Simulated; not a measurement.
An input:

Input:
```yaml
crystal:
  lattice:
    - [0.0, 3.2249652001, 3.2249652001]
    - [3.2249652001, 0.0, 3.2249652001]
    - [3.2249652001, 3.2249652001, 0.0]
  atoms:
    - { symbol: In, position: [0.0, 0.0, 0.0] }
    - { symbol: Sb, position: [0.75, 0.75, 0.75] }
kpoints:
  mp_grid: { grid: [11, 11, 11] }
  band_path:
    path:
      - [[0.0, 0.0, 0.0], [0.5, 0.0, 0.5], [0.625, 0.25, 0.625]]  # Γ-X-U
      - [[0.375, 0.375, 0.75], [0.0, 0.0, 0.0], [0.5, 0.5, 0.5], [0.5, 0.25, 0.75], [0.5, 0.0, 0.5]]  # K-Γ-L-W-X
    npoints: 18
basis: { xc_grid: 2 }
hamiltonian:
  xc: lda
  pseudopotentials: { paw: { folder: ./paw }, kind: paw }
scf:
  n_extra_bands: 8
  convergence: { dr2_threshold: 0.0000000001 }
  occupations: { method: gaussian, width: 0.05 }
checkpoint: { write: metal.run }
output:
  forces: true
  stress: true
  eigenvalues: true
  cutoff_correction: 700 eV
  dos:
    e_range: [-15.0, 12.0]
    de: 0.05
    nscf_kmesh: { grid: [17, 17, 17] }
    projected: { site_lists: { cell: [In, Sb] } }
```

Problem. How many symmetry operations and irreducible k-points will the run report?

Solution. 24 operations, 56 of 1331 k-points.

Problem. With a cutoff of 420 eV, how many plane waves at Γ?

Solution. 1363.

It took about 40 core-seconds (a rough figure) on shared server cores.

Space group F-43m (zinc blende). The cell was relaxed with LDA under the symmetry of its start; of distortions, only those at the zone centre were tested. The measured gap is 0.26 eV (E0, Γ; static lattice; as given in arXiv:2302.06325), which this level misses. Scalar-relativistic: spin–orbit coupling is off unless named, which matters more the heavier the elements.

Potentials: the earlier of the program's two PAW sets. The files were generated under PBE; for other functionals the program regenerates the frozen cores, and for LDA and PBEsol the local potential too.

The program is a plane-wave DFT code.
